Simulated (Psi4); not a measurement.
# BH (SMILES [BH]), step by step

Wanted: a structure relaxation (PBEh-3c/def2-mSVP), then vibrational wavenumbers, then the energy (CCSD(T)/cc-pVDZ) of BH. 

The results are computed with Psi4 1.11.

**What was measured.**

From Huber and Herzberg, Constants of Diatomic Molecules, for the gas: bond length 1.2324 Å; harmonic wavenumber 2366.9 cm⁻¹.

The results are compared with them further down.

### Step 1. The system as given

BH has 2 atoms, charge 0, and is taken as a singlet. As SMILES, `[BH]`. Geometry: the measured bond length. The run starts from this shape.

Bond lengths: B1–H2 1.232 Å.

### Step 2. A structure relaxation at PBEh-3c/def2-mSVP (density fitting) (run 1)

The input, calc.inp:

```
memory 1600 MB

molecule {
  B
  H 1 R2

  R2 = 1.2324
  symmetry c1
}

set reference rks
set geom_maxiter 60

result = optimize("pbeh-3c")
```

Started as:

```
psi4 -n 1 calc.inp calc.out
```

calc.out, cut to the lines that bear on the results:

```text
[...]
  Running in c1 symmetry.
[...]
  Nuclear repulsion =    2.146937725860111
[...]
  Multiplicity = 1
[...]
  Nalpha       = 3
  Nbeta        = 3
[...]
    Number of basis functions: 17
[...]
   @DF-RKS iter   1:   -25.21027960175091   -4.72486e-01   3.29053e-03 ADIIS/DIIS
[...]
   @DF-RKS iter   5:   -25.21286065030027   -8.43414e-12   8.88432e-09 DIIS
[...]
    Orbital Energies [Eh]
    ---------------------
    Doubly Occupied:
       1A     -7.056226     2A     -0.541645     3A     -0.271534
    Virtual:
       4A     -0.056022     5A     -0.056022     6A      0.207892
       7A      0.303274     8A      0.353058     9A      0.353058
      10A      0.428180    11A      1.078250    12A      1.766804
      13A      1.766804    14A      1.773584    15A      1.773584
      16A      2.059591    17A      8.721454
    Final Occupation by Irrep:
              A
[...]
  @DF-RKS Final Energy:   -25.21286065030027
   => Energetics <=
    Nuclear Repulsion Energy =              2.1415931822225178
    One-Electron Energy =                 -37.2056030695614055
    Two-Electron Energy =                  12.3386535312197196
    DFT Exchange-Correlation Energy =      -2.4878324795540609
    Empirical Dispersion Energy =           0.0003281853729601
    VV10 Nonlocal Energy =                  0.0000000000000000
    Total Energy =                        -25.2128606503002715
[...]
 Multipole Moments:
 ------------------------------------------------------------------------------------
     Multipole            Electronic (a.u.)      Nuclear  (a.u.)        Total (a.u.)
 ------------------------------------------------------------------------------------
 L = 1.  Multiply by 2.5417464519 to convert [e a0] to [Debye]
 Dipole X            :         -0.0000000            0.0000000           -0.0000000
 Dipole Y            :         -0.0000000            0.0000000           -0.0000000
 Dipole Z            :         -0.5029847            1.1598977            0.6569130
 Magnitude           :                                                    0.6569130
[...]
  -Total Gradient:
     Atom            X                  Y                   Z
    ------   -----------------  -----------------  -----------------
       1        0.000000000000     0.000000000000     0.000099788474
       2        0.000000000000     0.000000000000    -0.000099490929
[...]
    Final optimized geometry and variables:
    Molecular point group: c1
    Full point group: C_inf_v
    Geometry (in Angstrom), charge = 0, multiplicity = 1:
    B
    H             1          R2
    R2        =    1.2354755681
    Psi4 run time: 0:00:04.06
```

On the terminal:

```text
Optimizer: Optimization complete!
```

Wall time 5.7 s (1 thread of Intel Xeon Platinum 8375C at 2.90GHz (Ice Lake), shared host); peak memory 0.24 GiB.

After the run. Bond lengths: B1–H2 1.235 Å.

### Step 3. The harmonic vibrations at PBEh-3c/def2-mSVP (density fitting) (run 2)

The input, job.in:

```
memory 1600 mb

molecule system {
  0 1
  B      0.000000     0.000000    -0.000258
  H      0.000000     0.000000     1.235218
  symmetry c1
}

set t 298.15
set rotational_symmetry_number 1

E, wfn = frequency('pbeh-3c', return_wfn=True)
print_variables()
```

Started as:

```
psi4 -n 1 job.in job.out
```

job.out, cut to the lines that bear on the results:

```text
[...]
  Running in c1 symmetry.
[...]
  Nuclear repulsion =    2.141592433483127
[...]
  Multiplicity = 1
[...]
  Nalpha       = 3
  Nbeta        = 3
[...]
    Number of basis functions: 17
[...]
   @DF-RKS iter   1:   -25.21030193453209   -4.73017e-01   3.28034e-03 DIIS/ADIIS
[...]
   @DF-RKS iter   7:   -25.21285733511357   -2.45848e-12   8.56797e-09 DIIS
[...]
  @DF-RKS Final Energy:   -25.21285733511357
   => Energetics <=
    Nuclear Repulsion Energy =              2.1463762060765554
    One-Electron Energy =                 -37.2146171616594614
    Two-Electron Energy =                  12.3433399593239628
    DFT Exchange-Correlation Energy =      -2.4882804994971592
    Empirical Dispersion Energy =           0.0003241606425345
    VV10 Nonlocal Energy =                  0.0000000000000000
    Total Energy =                        -25.2128573351135685
[...]
 Multipole Moments:
 ------------------------------------------------------------------------------------
     Multipole            Electronic (a.u.)      Nuclear  (a.u.)        Total (a.u.)
 ------------------------------------------------------------------------------------
 L = 1.  Multiply by 2.5417464519 to convert [e a0] to [Debye]
 Dipole X            :         -0.0000000            0.0000000           -0.0000000
 Dipole Y            :         -0.0000000            0.0000000           -0.0000000
 Dipole Z            :         -0.4970509            1.1573130            0.6602620
 Magnitude           :                                                    0.6602620
[...]
  -Total Gradient:
     Atom            X                  Y                   Z
    ------   -----------------  -----------------  -----------------
       1        0.000000000000     0.000000000000     0.001177411507
       2        0.000000000000     0.000000000000    -0.001177115266
[...]
  ==> Harmonic Vibrational Analysis <==
[...]
  Freq [cm^-1]                2426.0457
[...]
  IR activ [km/mol]            438.2800
[...]
  Total E_0, Enthalpy at 0 [K]                                                          -25.20733371 [Eh]
[...]
  Total H, Enthalpy at  298.15 [K]                                                      -25.20402897 [Eh]
[...]
  Total G, Gibbs energy at  298.15 [K]                                                  -25.22353662 [Eh]
[...]
```

It took 11 s on 1 thread of Intel Xeon Platinum 8375C at 2.90GHz (Ice Lake), shared host; peak memory 0.24 GiB.

### Step 4. The energy at CCSD(T)/cc-pVDZ (run 3)

The input, job.py:

```python
import psi4

psi4.set_memory(1600000000)
psi4.set_num_threads(1)
psi4.set_output_file('output.dat', False)

mol = psi4.geometry("""
0 1
B
H 1 1.235476
units angstrom
symmetry c1
""")

psi4.set_options({
    'scf_type': 'pk',
    'freeze_core': True,
})

energy_value, wavefunction = psi4.energy('ccsd(t)/cc-pVDZ', return_wfn=True)
print('E =', round(energy_value, 9))
for k, v in sorted(psi4.core.scalar_variables().items()):
    print(f'{k:45s} {v:18.10f}')
```

Started as:

```
python job.py
```

output.dat, cut to the lines that bear on the results:

```text
[...]
  Running in c1 symmetry.
[...]
  Nuclear repulsion =    2.141592433483127
[...]
  Multiplicity = 1
[...]
  Nalpha       = 3
  Nbeta        = 3
[...]
    Number of basis functions: 19
[...]
   @RHF iter   1:   -25.12017218005455   -6.57459e-01   3.82295e-03 DIIS/ADIIS
[...]
   @RHF iter   8:   -25.12533668130132   -1.70530e-13   1.86557e-09 DIIS
[...]
    Orbital Energies [Eh]
    ---------------------
    Doubly Occupied:
       1A     -7.687233     2A     -0.646121     3A     -0.344993
    Virtual:
       4A      0.058650     5A      0.058650     6A      0.255688
       7A      0.394931     8A      0.496712     9A      0.496712
      10A      0.534586    11A      0.793277    12A      0.869655
      13A      0.869655    14A      0.902858    15A      0.902858
      16A      1.362992    17A      1.837590    18A      1.837590
      19A      2.427453
    Final Occupation by Irrep:
[...]
  @RHF Final Energy:   -25.12533668130132
   => Energetics <=
    Nuclear Repulsion Energy =              2.1415924334831273
    One-Electron Energy =                 -37.1771655656332527
    Two-Electron Energy =                   9.9102364508488083
    Total Energy =                        -25.1253366813013201
[...]
 Multipole Moments:
 ------------------------------------------------------------------------------------
     Multipole            Electronic (a.u.)      Nuclear  (a.u.)        Total (a.u.)
 ------------------------------------------------------------------------------------
 L = 1.  Multiply by 2.5417464519 to convert [e a0] to [Debye]
 Dipole X            :         -0.0000000            0.0000000           -0.0000000
 Dipole Y            :          0.0000000            0.0000000            0.0000000
 Dipole Z            :         -0.5063350            1.1598981            0.6535631
 Magnitude           :                                                    0.6535631
[...]
      * MP2 total energy                      =  -25.185893490644222
[...]
      * CCSD total energy                     =  -25.213338099199976
[...]
      * CCSD(T) total energy                  =  -25.214694488240845
```

On the terminal:

```text
E = -25.214694488
(T) CORRECTION ENERGY                              -0.0013563890
CC D1 DIAGNOSTIC                                    0.0257725064
CC D2 DIAGNOSTIC                                    0.2664170624
CC NEW D1 DIAGNOSTIC                                0.0257725064
CC T1 DIAGNOSTIC                                    0.0131615621
CCSD CORRELATION ENERGY                            -0.0880014179
CCSD DOUBLES ENERGY                                -0.0880014179
CCSD ITERATIONS                                    12.0000000000
CCSD OPPOSITE-SPIN CORRELATION ENERGY              -0.0839370995
CCSD SAME-SPIN CORRELATION ENERGY                  -0.0040643184
CCSD SINGLES ENERGY                                 0.0000000000
CCSD TOTAL ENERGY                                 -25.2133380992
CCSD(T) CORRELATION ENERGY                         -0.0893578069
CCSD(T) TOTAL ENERGY                              -25.2146944882
CURRENT CORRELATION ENERGY                         -0.0893578069
CURRENT ENERGY                                    -25.2146944882
CURRENT REFERENCE ENERGY                          -25.1253366813
DD SOLVATION ENERGY                                 0.0000000000
HF KINETIC ENERGY                                  25.1025491742
HF POTENTIAL ENERGY                               -50.2278858555
HF TOTAL ENERGY                                   -25.1253366813
HF VIRIAL RATIO                                     2.0009077766
MP2 CORRELATION ENERGY                             -0.0605568093
MP2 DOUBLES ENERGY                                 -0.0605568093
MP2 OPPOSITE-SPIN CORRELATION ENERGY               -0.0567735067
MP2 SAME-SPIN CORRELATION ENERGY                   -0.0037833027
MP2 SINGLES ENERGY                                 -0.0000000000
MP2 TOTAL ENERGY                                  -25.1858934906
NUCLEAR REPULSION ENERGY                            2.1415924335
ONE-ELECTRON ENERGY                               -37.1771655656
PCM POLARIZATION ENERGY                             0.0000000000
PE ENERGY                                           0.0000000000
SCF ITERATION ENERGY                              -25.1253366813
SCF ITERATIONS                                      8.0000000000
SCF TOTAL ENERGY                                  -25.1253366813
TWO-ELECTRON ENERGY                                 9.9102364508
```

It took 2.4 s on 1 thread of Intel Xeon Platinum 8375C at 2.90GHz (Ice Lake), shared host; peak memory 0.2 GiB.

### Step 5. What came out

| quantity | value |
| --- | --- |
| run 1, PBEh-3c/def2-mSVP: total energy at the end | -25.21286 Eh |
| run 1, PBEh-3c/def2-mSVP: dipole moment | 1.67 D |
| run 1, PBEh-3c/def2-mSVP: HOMO energy | -7.39 eV |
| run 1, PBEh-3c/def2-mSVP: LUMO energy | -1.52 eV |
| run 1, PBEh-3c/def2-mSVP: HOMO–LUMO gap | 5.86 eV |
| run 1, PBEh-3c/def2-mSVP: bond length | 1.235 Å |
| run 2, PBEh-3c/def2-mSVP: harmonic wavenumber | 2426 cm⁻¹ |
| run 2, PBEh-3c/def2-mSVP: zero-point energy | 14.5 kJ/mol |
| run 2, PBEh-3c/def2-mSVP: ideal-gas entropy at 298.15 K (symmetry number 1 as used) | 41.1 cal/(mol K) |
| run 3, CCSD(T)/cc-pVDZ: total energy | -25.21469 Eh |
| run 3, CCSD(T)/cc-pVDZ: HOMO energy (Hartree–Fock orbitals) | -9.39 eV |
| run 3, CCSD(T)/cc-pVDZ: LUMO energy (Hartree–Fock orbitals) | 1.60 eV |
| run 3, CCSD(T)/cc-pVDZ: HOMO–LUMO gap (Hartree–Fock orbitals) | 10.98 eV |
| run 3, CCSD(T)/cc-pVDZ: correlation energy (1 core orbital frozen) | -89.4 mEh |
| run 3, CCSD(T)/cc-pVDZ: (T) correction | -1.36 mEh |
| run 3, CCSD(T)/cc-pVDZ: T1 diagnostic | 0.013 |

In words: The optimisation (run 1, PBEh-3c/def2-mSVP) took 2 steps and changed the energy by -0.000 eV. The one mode (run 2, PBEh-3c/def2-mSVP) is real, so the shape is a minimum at this level. At PBEh-3c/def2-mSVP: Experiment gives 2367 cm⁻¹ for the harmonic wavenumber (Huber and Herzberg, Constants of Diatomic Molecules), so the computed value is 59 cm⁻¹ (2.5 %) too high. The triples (run 3, CCSD(T)/cc-pVDZ) make up 1.5 % of the correlation energy.
